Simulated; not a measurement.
A calculation on bcc Ba returned lattice constant a 4.881 Å, bulk modulus 9.2 GPa.

For reference: lattice constant a 4.995 Å (measured, low-temperature or extrapolated to 0 K; zero-point anharmonic expansion removed, sources range from 4.995 to 5.004; as tabulated in Csonka et al. (2009), arXiv:0903.4037); bulk modulus 9.3 GPa (measured, corrected for temperature and zero-point phonon effects, sources range from 9.3 to 10.6; as tabulated in Levämäki et al. (2014), arXiv:1402.3671).

Which level of theory produced these numbers?
A. r²SCAN+rVV10
B. PBE0
C. PBEsol
D. PBE+SOC

C, PBEsol

The others give: r²SCAN+rVV10 5.010 Å, 8.6 GPa; PBE+SOC 5.021 Å, 8.7 GPa; PBE0 5.137 Å, 8.4 GPa.

Unless a cell is named, each level is at its own relaxed cell (PBE+SOC 63.27, PBE0 67.77, PBEsol 58.14, r²SCAN+rVV10 62.87 Å³/atom).

The program's density-functional and Hartree–Fock values are scalar-relativistic unless marked +SOC, with PAW data made under PBE.
